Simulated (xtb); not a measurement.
xtb input (GFN2-xTB):

```bash
xtb mol.xyz --gfn 2 --sp --chrg 0 --uhf 2
```
mol.xyz:
```
2

F     -0.00000000    -0.00000000    -1.07291806
Cl     0.00000000     0.00000000     0.56801544
```

Output:

```
-----------------------------------------------------------
     |                   =====================                   |
     |                           x T B                           |
     |                   =====================                   |
     |                         S. Grimme                         |
     |          Mulliken Center for Theoretical Chemistry        |
     |                    University of Bonn                     |
      -----------------------------------------------------------

   xtb is free software: you can redistribute it and/or modify it under
   the terms of the GNU Lesser General Public License as published by
   the Free Software Foundation, either version 3 of the License, or
   (at your option) any later version.

   xtb is distributed in the hope that it will be useful,
   but WITHOUT ANY WARRANTY; without even the implied warranty of
   MERCHANTABILITY or FITNESS FOR A PARTICULAR PURPOSE.  See the
   GNU Lesser General Public License for more details.

   Cite this work as:
   * C. Bannwarth, E. Caldeweyher, S. Ehlert, A. Hansen, P. Pracht,
     J. Seibert, S. Spicher, S. Grimme, WIREs Comput. Mol. Sci., 2020, 11,
     e01493. DOI: 10.1002/wcms.1493

   for GFN2-xTB:
   * C. Bannwarth, S. Ehlert and S. Grimme., J. Chem. Theory Comput., 2019,
     15, 1652-1671. DOI: 10.1021/acs.jctc.8b01176
   for GFN1-xTB:
   * S. Grimme, C. Bannwarth, P. Shushkov, J. Chem. Theory Comput., 2017,
     13, 1989-2009. DOI: 10.1021/acs.jctc.7b00118
   for GFN0-xTB:
   * P. Pracht, E. Caldeweyher, S. Ehlert, S. Grimme, ChemRxiv, 2019, preprint.
     DOI: 10.26434/chemrxiv.8326202.v1
   for GFN-FF:
   * S. Spicher and S. Grimme, Angew. Chem. Int. Ed., 2020, 59, 15665-15673.
     DOI: 10.1002/anie.202004239

   for ALPB and GBSA implicit solvation:
   * S. Ehlert, M. Stahn, S. Spicher, S. Grimme, J. Chem. Theory Comput.,
     2021, 17, 4250-4261. DOI: 10.1021/acs.jctc.1c00471

   for ddCOSMO and CPCM-X implicit solvation:
   * M. Stahn, S. Ehlert, S. Grimme, J. Phys. Chem. A,
     2023, XX, XXXX-XXXX. DOI: 10.1021/acs.jpca.3c04382

   for DFT-D4:
   * E. Caldeweyher, C. Bannwarth and S. Grimme, J. Chem. Phys., 2017,
     147, 034112. DOI: 10.1063/1.4993215
   * E. Caldeweyher, S. Ehlert, A. Hansen, H. Neugebauer, S. Spicher,
     C. Bannwarth and S. Grimme, J. Chem. Phys., 2019, 150, 154122.
     DOI: 10.1063/1.5090222
   * E. Caldeweyher, J.-M. Mewes, S. Ehlert and S. Grimme, Phys. Chem. Chem. Phys.
     2020, 22, 8499-8512. DOI: 10.1039/D0CP00502A

   for sTDA-xTB:
   * S. Grimme and C. Bannwarth, J. Chem. Phys., 2016, 145, 054103.
     DOI: 10.1063/1.4959605

   in the mass-spec context:
   * V. Asgeirsson, C. Bauer and S. Grimme, Chem. Sci., 2017, 8, 4879.
     DOI: 10.1039/c7sc00601b
   * J. Koopman and S. Grimme, ACS Omega 2019, 4, 12, 15120-15133.
     DOI: 10.1021/acsomega.9b02011

   for metadynamics refer to:
   * S. Grimme, J. Chem. Theory Comput., 2019, 155, 2847-2862
     DOI: 10.1021/acs.jctc.9b00143

   for SPH calculations refer to:
   * S. Spicher and S. Grimme, J. Chem. Theory Comput., 2021, 17, 1701-1714
     DOI: 10.1021/acs.jctc.0c01306

   for ONIOM refer to:
   * C. Plett, A. Katbashev, S. Ehlert, S. Grimme, M. Bursch,
     Phys. Chem. Chem. Phys., 2023, 25, 17860-17868. DOI: 10.1039/D3CP02178E

   for DIPRO refer to:
   * J. Kohn, N. Gildemeister, S. Grimme, D. Fazzi, A. Hansen,
     J. Chem. Phys., 2023, just accepted.

   for PTB refer to:
   * S. Grimme, M. Mueller, A. Hansen, J. Chem. Phys., 2023, 158, 124111.
     DOI: 10.1063/5.0137838

   with help from (in alphabetical order)
   P. Atkinson, C. Bannwarth, F. Bohle, G. Brandenburg, E. Caldeweyher
   M. Checinski, S. Dohm, S. Ehlert, S. Ehrlich, I. Gerasimov, C. Hölzer
   A. Katbashev, J. Kohn, J. Koopman, C. Lavigne, S. Lehtola, F. März, M. Müller,
   F. Musil, H. Neugebauer, J. Pisarek, C. Plett, P. Pracht, F. Pultar,
   J. Seibert, P. Shushkov, S. Spicher, M. Stahn, M. Steiner, T. Strunk,
   J. Stückrath, T. Rose, and J. Unsleber

   ID    Z sym.   atoms
    1    9 F      1
    2   17 Cl     2

           -------------------------------------------------
          |                Calculation Setup                |
           -------------------------------------------------

           -------------------------------------------------
          |                 G F N 2 - x T B                 |
           -------------------------------------------------

        Reference                      10.1021/acs.jctc.8b01176
      * Hamiltonian:
        H0-scaling (s, p, d)           1.850000    2.230000    2.230000
        zeta-weighting                 0.500000
      * Dispersion:
        s8                             2.700000
        a1                             0.520000
        a2                             5.000000
        s9                             5.000000
      * Repulsion:
        kExp                           1.500000    1.000000
        rExp                           1.000000
      * Coulomb:
        alpha                          2.000000
        third order                    shell-resolved
        anisotropic                    true
        a3                             3.000000
        a5                             4.000000
        cn-shift                       1.200000
        cn-exp                         4.000000
        max-rad                        5.000000

          ...................................................
          :                      SETUP                      :
          :.................................................:
          :  # basis functions                  14          :
          :  # atomic orbitals                  13          :
          :  # shells                            5          :
          :  # electrons                        14          :
          :  max. iterations                   250          :
          :  Hamiltonian                  GFN2-xTB          :
          :  restarted?                      false          :
          :  GBSA solvation                  false          :
          :  PC potential                    false          :
          :  electronic temp.          300.0000000     K    :
          :  accuracy                    1.0000000          :
          :  -> integral cutoff          0.2500000E+02      :
          :  -> integral neglect         0.1000000E-07      :
          :  -> SCF convergence          0.1000000E-05 Eh   :
          :  -> wf. convergence          0.1000000E-03 e    :
          :  Broyden damping             0.4000000          :
          :  net charge                          0          :
          :  unpaired electrons                  2          :
          ...................................................

 iter      E             dE          RMSdq      gap      omega  full diag
   1     -9.0473204 -0.904732E+01  0.702E+00    7.65       0.0  T
   2     -9.0613575 -0.140371E-01  0.304E+00    7.35       1.0  T
   3     -9.0643565 -0.299895E-02  0.302E+00    7.71       1.0  T
   4     -9.0690894 -0.473293E-02  0.941E-01    7.75       1.0  T
   5     -9.0694496 -0.360229E-03  0.537E-01    7.92       1.0  T
   6     -9.0698034 -0.353740E-03  0.363E-01    7.90       1.0  T
   7     -9.0700171 -0.213710E-03  0.364E-02    7.94       1.9  T
   8     -9.0700177 -0.619488E-06  0.217E-02    7.94       3.3  T
   9     -9.0700185 -0.790295E-06  0.292E-03    7.94      24.2  T
  10     -9.0700185 -0.127893E-07  0.350E-04    7.94     202.0  T
  11     -9.0700185 -0.182000E-09  0.100E-04    7.94     704.2  T

   *** convergence criteria satisfied after 11 iterations ***

         #    Occupation            Energy/Eh            Energy/eV
      -------------------------------------------------------------
         1        2.0000           -1.0966586             -29.8416
         2        2.0000           -0.8216462             -22.3581
         3        2.0000           -0.5800182             -15.7831
         4        2.0000           -0.5490874             -14.9414
         5        2.0000           -0.5490874             -14.9414
         6        1.5000           -0.4806330             -13.0787
         7        1.5000           -0.4806330             -13.0787
         8        1.0000           -0.3330229              -9.0620 (HOMO)
         9                         -0.0411840              -1.1207 (LUMO)
        10                         -0.0411840              -1.1207
        11                         -0.0286338              -0.7792
        12                         -0.0286338              -0.7792
        13                          0.1076312               2.9288
      -------------------------------------------------------------
                  HL-Gap            0.2918389 Eh            7.9413 eV
             Fermi-level           -0.3338682 Eh           -9.0850 eV

 transition dipole moment (au) for excitation:           7           8
     X       Y       Z
   0.1795   0.0122  -0.0000  total (au/Debye):    0.180   0.457
 dE (eV)             :    4.017
 oscillator strength :  0.45063E-02

 SCC (total)                   0 d,  0 h,  0 min,  0.004 sec
 SCC setup                      ...        0 min,  0.000 sec (  4.348%)
 Dispersion                     ...        0 min,  0.000 sec (  0.674%)
 classical contributions        ...        0 min,  0.000 sec (  0.460%)
 integral evaluation            ...        0 min,  0.000 sec ( 13.510%)
 iterations                     ...        0 min,  0.002 sec ( 46.283%)
 molecular gradient             ...        0 min,  0.000 sec ( 10.271%)
 printout                       ...        0 min,  0.001 sec ( 24.003%)

         :::::::::::::::::::::::::::::::::::::::::::::::::::::
         ::                     SUMMARY                     ::
         :::::::::::::::::::::::::::::::::::::::::::::::::::::
         :: total energy              -9.069106528005 Eh    ::
         :: gradient norm              0.244004404764 Eh/a0 ::
         :: HOMO-LUMO gap              7.941339855318 eV    ::
         ::.................................................::
         :: SCC energy                -9.070018499821 Eh    ::
         :: -> isotropic ES            0.010320597096 Eh    ::
         :: -> anisotropic ES         -0.001047220730 Eh    ::
         :: -> anisotropic XC         -0.017911019951 Eh    ::
         :: -> dispersion             -0.000335970231 Eh    ::
         :: repulsion energy           0.000911971816 Eh    ::
         :: add. restraining           0.000000000000 Eh    ::
         :: total charge               0.000000000000 e     ::
         :::::::::::::::::::::::::::::::::::::::::::::::::::::

           -------------------------------------------------
          |                Property Printout                |
           -------------------------------------------------

    * Orbital Energies and Occupations

         #    Occupation            Energy/Eh            Energy/eV
      -------------------------------------------------------------
         1        2.0000           -1.0966586             -29.8416
         2        2.0000           -0.8216462             -22.3581
         3        2.0000           -0.5800182             -15.7831
         4        2.0000           -0.5490874             -14.9414
         5        2.0000           -0.5490874             -14.9414
         6        1.5000           -0.4806330             -13.0787
         7        1.5000           -0.4806330             -13.0787
         8        1.0000           -0.3330229              -9.0620 (HOMO)
         9                         -0.0411840              -1.1207 (LUMO)
        10                         -0.0411840              -1.1207
        11                         -0.0286338              -0.7792
        12                         -0.0286338              -0.7792
        13                          0.1076312               2.9288
Note: The following floating-point exceptions are signalling: IEEE_UNDERFLOW_FLAG IEEE_DENORMAL
normal termination of xtb
      -------------------------------------------------------------
                  HL-Gap            0.2918389 Eh            7.9413 eV
             Fermi-level           -0.3338682 Eh           -9.0850 eV

     #   Z          covCN         q      C6AA      α(0)
     1   9 F        0.861    -0.201    11.240     3.961
     2  17 Cl       0.861     0.201    93.326    14.779

 Mol. C6AA /au·bohr⁶  :        167.187858
 Mol. C8AA /au·bohr⁸  :       5759.472068
 Mol. α(0) /au        :         18.739839

Wiberg/Mayer (AO) data.
largest (>0.10) Wiberg bond orders for each atom

 ---------------------------------------------------------------------------
     #   Z sym  total        # sym  WBO       # sym  WBO       # sym  WBO
 ---------------------------------------------------------------------------
     1   9 F    0.880 --     2 Cl   0.880
     2  17 Cl   0.880 --     1 F    0.880
 ---------------------------------------------------------------------------

Topologies differ in total number of bonds
Writing topology from bond orders to xtbtopo.mol

molecular dipole:
                 x           y           z       tot (Debye)
 q only:        0.000       0.000       0.623
   full:       -0.000       0.000      -0.010       0.026
molecular quadrupole (traceless):
                xx          xy          yy          xz          yz          zz
 q only:        0.297       0.000       0.297       0.000       0.000      -0.594
  q+dip:        1.466       0.000       1.466      -0.000       0.000      -2.933
   full:        1.267       0.000       1.267       0.000       0.000      -2.535

           -------------------------------------------------
          | TOTAL ENERGY               -9.069106528005 Eh   |
          | GRADIENT NORM               0.244004404764 Eh/α |
          | HOMO-LUMO GAP               7.941339855318 eV   |
           -------------------------------------------------

------------------------------------------------------------------------
------------------------------------------------------------------------
 total:
 SCF:
```
